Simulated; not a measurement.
**MgHO (doublet): PBE, r2SCAN, B97M-V over a scan of the scale of all distances, 6-31G**

Aim: run MgHO (doublet) with these functionals over a scan of the scale of all distances, and hold them against the top wave-function level at the same points.

Method: 6-31G, all electrons in the functionals; program: unnamed code, Gaussian basis.

The runs, in order: PBE, r2SCAN, B97M-V, at 0.895; 1.000; 1.103; 1.307; 1.524; 1.784; 2.024; 2.387.

28 further runs of the same task are left out: 8 for a known fault of the program, 20 that didn't finish.

## Step 1: The geometry

The geometry derives from a PBE0/def2-TZVP stationary point (not a proven minimum). All distances are scaled together.

3 atoms, charge 0, spin multiplicity 2.

Atoms are counted from 1 here; the program's logs count them from 0.

Bond lengths: O1–Mg2 1.768 Å, O1–H3 0.948 Å. Angles: Mg2–O1–H3 180.0°.

No dispersion term is added; B97M-V holds VV10 nonlocal correlation.

The geometry shown and the zero of energy belong to the point 1.000. The yardstick, FCI, and other wave-function levels (R restricted, U unrestricted, valence and pair active spaces) come from earlier runs.

## Step 2: PBE, 0.895

in.yaml reads:

```yaml
crystal:
  periodic: [false, false, false]
  atoms:
    - {symbol: O, position_ang: [0.000000, 0.000000, 0.244782]}
    - {symbol: Mg, position_ang: [0.000000, 0.000000, -1.337846]}
    - {symbol: H, position_ang: [0.000000, 0.000000, 1.093063]}
basis:
  gaussian: {orbitals: 6-31G}
magnetization: {spin_polarized: true, initial_magnetization: 1}
hamiltonian: {xc: {name: PBE}}
output: {orbitals: {seedname: orbitals}}
```

Launch:

```
dft run in.yaml --threads 1 --pin off --events-out ev --progress --plain --max-ram 2393MiB
```

The log of the run, cut to the lines that bear on the results:

```text
Functional definition: PBE
  name "PBE"
  cite "Perdew, Burke & Ernzerhof, Phys. Rev. Lett. 77, 3865 (1996) doi:10.1103/PhysRevLett.77.3865"
  parent pbe
[...]
244 factors; integrals over basis functions are off by at most 4.0e-4 eV
[...]
mean field -7500.22845688 eV, -275.6283119529 hartree, gradient 3.2e-5 eV, S^2 0.751524; 0 other end points of the search recorded, 0 dependent functions left out
reference -7500.22849138 eV, -275.6283132208 hartree; 11, 10 occupied and 13, 14 virtual orbitals, 244 factors
Total energy: -7500.22849138 eV, -275.6283132208 hartree
```

It took 0.72 s on 1 thread of Arm Neoverse V1, shared host.

From the report: ⟨S²⟩ of the determinant 0.752 (pure doublet: 0.75).

## Step 3: PBE, 1.000

in.yaml reads:

```yaml
crystal:
  periodic: [false, false, false]
  atoms:
    - {symbol: O, position_ang: [0.000000, 0.000000, 0.273500]}
    - {symbol: Mg, position_ang: [0.000000, 0.000000, -1.494800]}
    - {symbol: H, position_ang: [0.000000, 0.000000, 1.221300]}
basis:
  gaussian: {orbitals: 6-31G}
magnetization: {spin_polarized: true, initial_magnetization: 1}
hamiltonian: {xc: {name: PBE}}
output: {orbitals: {seedname: orbitals}}
```

The command is unchanged.

The log of the run, cut to the lines that bear on the results:

```text
Functional definition: PBE
  name "PBE"
  cite "Perdew, Burke & Ernzerhof, Phys. Rev. Lett. 77, 3865 (1996) doi:10.1103/PhysRevLett.77.3865"
  parent pbe
[...]
244 factors; integrals over basis functions are off by at most 3.3e-4 eV
[...]
mean field -7501.24488836 eV, -275.6656651208 hartree, gradient 2.2e-5 eV, S^2 0.752679; 0 other end points of the search recorded, 0 dependent functions left out
reference -7501.24492278 eV, -275.6656663859 hartree; 11, 10 occupied and 13, 14 virtual orbitals, 244 factors
Total energy: -7501.24492278 eV, -275.6656663859 hartree
```

Run time: 0.72 s. Hardware: 1 thread of Arm Neoverse V1, shared host.

From the report: ⟨S²⟩ of the determinant 0.753 (pure doublet: 0.75).

## Step 4: PBE, 1.103

in.yaml reads:

```yaml
crystal:
  periodic: [false, false, false]
  atoms:
    - {symbol: O, position_ang: [0.000000, 0.000000, 0.301670]}
    - {symbol: Mg, position_ang: [0.000000, 0.000000, -1.648764]}
    - {symbol: H, position_ang: [0.000000, 0.000000, 1.347094]}
basis:
  gaussian: {orbitals: 6-31G}
magnetization: {spin_polarized: true, initial_magnetization: 1}
hamiltonian: {xc: {name: PBE}}
output: {orbitals: {seedname: orbitals}}
```

The command is unchanged.

The log of the run, cut to the lines that bear on the results:

```text
Functional definition: PBE
  name "PBE"
  cite "Perdew, Burke & Ernzerhof, Phys. Rev. Lett. 77, 3865 (1996) doi:10.1103/PhysRevLett.77.3865"
  parent pbe
[...]
242 factors; integrals over basis functions are off by at most 2.6e-4 eV
[...]
mean field -7500.88804237 eV, -275.6525512725 hartree, gradient 3.2e-5 eV, S^2 0.754819; 3 other end points of the search recorded, 0 dependent functions left out
reference -7500.88807670 eV, -275.6525525343 hartree; 11, 10 occupied and 13, 14 virtual orbitals, 242 factors
Total energy: -7500.88807670 eV, -275.6525525343 hartree
```

It took 1.2 s on 1 thread of Arm Neoverse V1, shared host.

From the report: ⟨S²⟩ of the determinant 0.755 (pure doublet: 0.75).

From 1.000: +34.4 kJ/mol.

## Step 5: PBE, 1.307

in.yaml reads:

```yaml
crystal:
  periodic: [false, false, false]
  atoms:
    - {symbol: O, position_ang: [0.000000, 0.000000, 0.357464]}
    - {symbol: Mg, position_ang: [0.000000, 0.000000, -1.953704]}
    - {symbol: H, position_ang: [0.000000, 0.000000, 1.596239]}
basis:
  gaussian: {orbitals: 6-31G}
magnetization: {spin_polarized: true, initial_magnetization: 1}
hamiltonian: {xc: {name: PBE}}
output: {orbitals: {seedname: orbitals}}
```

The command is unchanged.

The log of the run, cut to the lines that bear on the results:

```text
Functional definition: PBE
  name "PBE"
  cite "Perdew, Burke & Ernzerhof, Phys. Rev. Lett. 77, 3865 (1996) doi:10.1103/PhysRevLett.77.3865"
  parent pbe
[...]
239 factors; integrals over basis functions are off by at most 2.6e-4 eV
[...]
mean field -7498.91797169 eV, -275.5801525103 hartree, gradient 8.9e-6 eV, S^2 0.766773; 6 other end points of the search recorded, 0 dependent functions left out
reference -7498.91800497 eV, -275.5801537333 hartree; 11, 10 occupied and 13, 14 virtual orbitals, 239 factors
Total energy: -7498.91800497 eV, -275.5801537333 hartree
```

Run time: 3.4 s. Hardware: 1 thread of Arm Neoverse V1, shared host.

From the report: ⟨S²⟩ of the determinant 0.767 (pure doublet: 0.75).

From 1.000: +224.5 kJ/mol.

## Step 6: PBE, 1.524

in.yaml reads:

```yaml
crystal:
  periodic: [false, false, false]
  atoms:
    - {symbol: O, position_ang: [0.000000, 0.000000, 0.416814]}
    - {symbol: Mg, position_ang: [0.000000, 0.000000, -2.278075]}
    - {symbol: H, position_ang: [0.000000, 0.000000, 1.861261]}
basis:
  gaussian: {orbitals: 6-31G}
magnetization: {spin_polarized: true, initial_magnetization: 1}
hamiltonian: {xc: {name: PBE}}
output: {orbitals: {seedname: orbitals}}
```

Launched as before.

The log of the run, cut to the lines that bear on the results:

```text
Functional definition: PBE
  name "PBE"
  cite "Perdew, Burke & Ernzerhof, Phys. Rev. Lett. 77, 3865 (1996) doi:10.1103/PhysRevLett.77.3865"
  parent pbe
[...]
239 factors; integrals over basis functions are off by at most 3.1e-4 eV
[...]
mean field -7497.13301439 eV, -275.5145565397 hartree, gradient 2.7e-5 eV, S^2 0.765680; 15 other end points of the search recorded, 0 dependent functions left out
reference -7497.13304872 eV, -275.5145578013 hartree; 11, 10 occupied and 13, 14 virtual orbitals, 239 factors
Total energy: -7497.13304872 eV, -275.5145578013 hartree
```

It took 5.5 s on 1 thread of Arm Neoverse V1, shared host.

From the report: ⟨S²⟩ of the determinant 0.766 (pure doublet: 0.75).

From 1.000: +396.7 kJ/mol.

## Step 7: PBE, 1.784

in.yaml reads:

```yaml
crystal:
  periodic: [false, false, false]
  atoms:
    - {symbol: O, position_ang: [0.000000, 0.000000, 0.487924]}
    - {symbol: Mg, position_ang: [0.000000, 0.000000, -2.666723]}
    - {symbol: H, position_ang: [0.000000, 0.000000, 2.178799]}
basis:
  gaussian: {orbitals: 6-31G}
magnetization: {spin_polarized: true, initial_magnetization: 1}
hamiltonian: {xc: {name: PBE}}
output: {orbitals: {seedname: orbitals}}
```

Launched as before.

The log of the run, cut to the lines that bear on the results:

```text
Functional definition: PBE
  name "PBE"
  cite "Perdew, Burke & Ernzerhof, Phys. Rev. Lett. 77, 3865 (1996) doi:10.1103/PhysRevLett.77.3865"
  parent pbe
[...]
239 factors; integrals over basis functions are off by at most 3.2e-4 eV
[...]
mean field -7495.79471316 eV, -275.4653748765 hartree, gradient 4.5e-6 eV, S^2 0.876578; 16 other end points of the search recorded, 0 dependent functions left out
reference -7495.79474781 eV, -275.4653761498 hartree; 11, 10 occupied and 13, 14 virtual orbitals, 239 factors
Total energy: -7495.79474781 eV, -275.4653761498 hartree
```

It took 8 s on 1 thread of Arm Neoverse V1, shared host.

From the report: ⟨S²⟩ of the determinant 0.877 (pure doublet: 0.75).

From 1.000: +525.9 kJ/mol.

## Step 8: PBE, 2.024

in.yaml reads:

```yaml
crystal:
  periodic: [false, false, false]
  atoms:
    - {symbol: O, position_ang: [0.000000, 0.000000, 0.553564]}
    - {symbol: Mg, position_ang: [0.000000, 0.000000, -3.025475]}
    - {symbol: H, position_ang: [0.000000, 0.000000, 2.471911]}
basis:
  gaussian: {orbitals: 6-31G}
magnetization: {spin_polarized: true, initial_magnetization: 1}
hamiltonian: {xc: {name: PBE}}
output: {orbitals: {seedname: orbitals}}
```

Same command.

The log of the run, cut to the lines that bear on the results:

```text
Functional definition: PBE
  name "PBE"
  cite "Perdew, Burke & Ernzerhof, Phys. Rev. Lett. 77, 3865 (1996) doi:10.1103/PhysRevLett.77.3865"
  parent pbe
[...]
239 factors; integrals over basis functions are off by at most 3.5e-4 eV
[...]
mean field -7495.04313225 eV, -275.4377547875 hartree, gradient 7.4e-6 eV, S^2 1.238221; 7 other end points of the search recorded, 0 dependent functions left out
reference -7495.04316973 eV, -275.4377561648 hartree; 11, 10 occupied and 13, 14 virtual orbitals, 239 factors
Total energy: -7495.04316973 eV, -275.4377561648 hartree
```

It took 7 s on 1 thread of Arm Neoverse V1, shared host.

From the report: ⟨S²⟩ of the determinant 1.238 (pure doublet: 0.75).

From 1.000: +598.4 kJ/mol.

## Step 9: PBE, 2.387

in.yaml reads:

```yaml
crystal:
  periodic: [false, false, false]
  atoms:
    - {symbol: O, position_ang: [0.000000, 0.000000, 0.652844]}
    - {symbol: Mg, position_ang: [0.000000, 0.000000, -3.568088]}
    - {symbol: H, position_ang: [0.000000, 0.000000, 2.915243]}
basis:
  gaussian: {orbitals: 6-31G}
magnetization: {spin_polarized: true, initial_magnetization: 1}
hamiltonian: {xc: {name: PBE}}
output: {orbitals: {seedname: orbitals}}
```

Same command.

The log of the run, cut to the lines that bear on the results:

```text
Functional definition: PBE
  name "PBE"
  cite "Perdew, Burke & Ernzerhof, Phys. Rev. Lett. 77, 3865 (1996) doi:10.1103/PhysRevLett.77.3865"
  parent pbe
[...]
242 factors; integrals over basis functions are off by at most 3.2e-4 eV
[...]
mean field -7494.45404515 eV, -275.4161062359 hartree, gradient 2.7e-6 eV, S^2 1.551500; 14 other end points of the search recorded, 0 dependent functions left out
reference -7494.45408811 eV, -275.4161078146 hartree; 11, 10 occupied and 13, 14 virtual orbitals, 242 factors
Total energy: -7494.45408811 eV, -275.4161078146 hartree
```

Run time: 6.5 s. Hardware: 1 thread of Arm Neoverse V1, shared host.

From the report: ⟨S²⟩ of the determinant 1.552 (pure doublet: 0.75). The determinant is far from a pure spin state, so its energy mixes those of several spin states (harmless only where they are near-degenerate, as at dissociation).

From 1.000: +655.2 kJ/mol.

## Step 10: r2SCAN, 0.895

in.yaml reads:

```yaml
crystal:
  periodic: [false, false, false]
  atoms:
    - {symbol: O, position_ang: [0.000000, 0.000000, 0.244782]}
    - {symbol: Mg, position_ang: [0.000000, 0.000000, -1.337846]}
    - {symbol: H, position_ang: [0.000000, 0.000000, 1.093063]}
basis:
  gaussian: {orbitals: 6-31G}
magnetization: {spin_polarized: true, initial_magnetization: 1}
hamiltonian: {xc: {name: r2SCAN}}
output: {forces: true}
```

Launched as before.

The log of the run:

```text
Functional definition: r2SCAN
  name "r2SCAN"
  cite "Furness, Kaplan, Ning, Perdew & Sun, J. Phys. Chem. Lett. 11, 8208 (2020) doi:10.1021/acs.jpclett.0c02405"
  cite "Furness, Kaplan, Ning, Perdew & Sun, J. Phys. Chem. Lett. 11, 9248 (2020) doi:10.1021/acs.jpclett.0c03077"
  parent r2scan
  parameter k0 = 0.174
  parameter k1 = 0.065
  parameter a1 = 4.9479
  exchange = r2scan_x(k0 = k0, k1 = k1, a1 = a1)
  correlation = r2scan_c
244 factors; integrals over basis functions are off by at most 4.0e-4 eV
mean field evaluation 1: about -7496.7515 eV, gradient 4.5e1 eV
mean field evaluation 2: about -7389.4394 eV, gradient 1.2e2 eV
mean field evaluation 4: about -7504.2399 eV, gradient 1.6e0 eV
mean field evaluation 8: about -7504.2606 eV, gradient 2.5e-2 eV
mean field evaluation 16: about -7504.2606 eV, gradient 2.0e-5 eV
mean field -7504.26061276 eV, -275.7764909485 hartree, gradient 2.0e-5 eV, S^2 0.751803; 0 other end points of the search recorded, 0 dependent functions left out
the calculation of the forces begins
reference -7504.26063323 eV, -275.7764917006 hartree; 11, 10 occupied and 13, 14 virtual orbitals, 244 factors
Total energy: -7504.26063323 eV, -275.7764917006 hartree
Atom 0 at     0.000000     0.000000     0.244782 Å, force    -0.000000    -0.000000    -1.935876 eV/Å
Atom 1 at     0.000000     0.000000    -1.337846 Å, force     0.000000     0.000000    -6.752959 eV/Å
Atom 2 at     0.000000     0.000000     1.093063 Å, force     0.000000     0.000000     8.688834 eV/Å
Dipole moment:     0.000000     0.000000     0.025512 e Å
```

Wall time 2 s (1 thread of Arm Neoverse V1, shared host).

From the report: ⟨S²⟩ of the determinant 0.752 (pure doublet: 0.75).

## Step 11: r2SCAN, 1.000

in.yaml reads:

```yaml
crystal:
  periodic: [false, false, false]
  atoms:
    - {symbol: O, position_ang: [0.000000, 0.000000, 0.273500]}
    - {symbol: Mg, position_ang: [0.000000, 0.000000, -1.494800]}
    - {symbol: H, position_ang: [0.000000, 0.000000, 1.221300]}
basis:
  gaussian: {orbitals: 6-31G}
magnetization: {spin_polarized: true, initial_magnetization: 1}
hamiltonian: {xc: {name: r2SCAN}}
output: {forces: true}
```

Launched as before.

The log of the run:

```text
Functional definition: r2SCAN
  name "r2SCAN"
  cite "Furness, Kaplan, Ning, Perdew & Sun, J. Phys. Chem. Lett. 11, 8208 (2020) doi:10.1021/acs.jpclett.0c02405"
  cite "Furness, Kaplan, Ning, Perdew & Sun, J. Phys. Chem. Lett. 11, 9248 (2020) doi:10.1021/acs.jpclett.0c03077"
  parent r2scan
  parameter k0 = 0.174
  parameter k1 = 0.065
  parameter a1 = 4.9479
  exchange = r2scan_x(k0 = k0, k1 = k1, a1 = a1)
  correlation = r2scan_c
244 factors; integrals over basis functions are off by at most 3.3e-4 eV
mean field evaluation 1: about -7498.0873 eV, gradient 4.3e1 eV
mean field evaluation 2: about -7378.4099 eV, gradient 1.2e2 eV
mean field evaluation 4: about -7505.1514 eV, gradient 2.2e0 eV
mean field evaluation 8: about -7505.2004 eV, gradient 6.3e-2 eV
mean field evaluation 16: about -7505.2004 eV, gradient 6.9e-6 eV
mean field -7505.20042020 eV, -275.8110282347 hartree, gradient 6.8e-6 eV, S^2 0.753125; 0 other end points of the search recorded, 0 dependent functions left out
the calculation of the forces begins
reference -7505.20044061 eV, -275.8110289848 hartree; 11, 10 occupied and 13, 14 virtual orbitals, 244 factors
Total energy: -7505.20044061 eV, -275.8110289848 hartree
Atom 0 at     0.000000     0.000000     0.273500 Å, force    -0.000000    -0.000000    -0.528881 eV/Å
Atom 1 at     0.000000     0.000000    -1.494800 Å, force     0.000000     0.000000     0.025266 eV/Å
Atom 2 at     0.000000     0.000000     1.221300 Å, force     0.000000     0.000000     0.503614 eV/Å
Dipole moment:     0.000000     0.000000    -0.077397 e Å
```

Wall time 2 s (1 thread of Arm Neoverse V1, shared host).

From the report: ⟨S²⟩ of the determinant 0.753 (pure doublet: 0.75).

## Step 12: r2SCAN, 1.103

in.yaml reads:

```yaml
crystal:
  periodic: [false, false, false]
  atoms:
    - {symbol: O, position_ang: [0.000000, 0.000000, 0.301670]}
    - {symbol: Mg, position_ang: [0.000000, 0.000000, -1.648764]}
    - {symbol: H, position_ang: [0.000000, 0.000000, 1.347094]}
basis:
  gaussian: {orbitals: 6-31G}
magnetization: {spin_polarized: true, initial_magnetization: 1}
hamiltonian: {xc: {name: r2SCAN}}
```

Same command.

The log of the run, cut to the lines that bear on the results:

```text
Functional definition: r2SCAN
  name "r2SCAN"
  cite "Furness, Kaplan, Ning, Perdew & Sun, J. Phys. Chem. Lett. 11, 8208 (2020) doi:10.1021/acs.jpclett.0c02405"
  cite "Furness, Kaplan, Ning, Perdew & Sun, J. Phys. Chem. Lett. 11, 9248 (2020) doi:10.1021/acs.jpclett.0c03077"
  parent r2scan
[...]
242 factors; integrals over basis functions are off by at most 2.6e-4 eV
[...]
mean field -7504.75899692 eV, -275.7948062286 hartree, gradient 3.3e-5 eV, S^2 0.755624; 0 other end points of the search recorded, 0 dependent functions left out
reference -7504.75901740 eV, -275.7948069811 hartree; 11, 10 occupied and 13, 14 virtual orbitals, 242 factors
Total energy: -7504.75901740 eV, -275.7948069811 hartree
```

It took 1.7 s on 1 thread of Arm Neoverse V1, shared host.

From the report: ⟨S²⟩ of the determinant 0.756 (pure doublet: 0.75).

From 1.000: +42.6 kJ/mol.

[end of part 1 of 3]
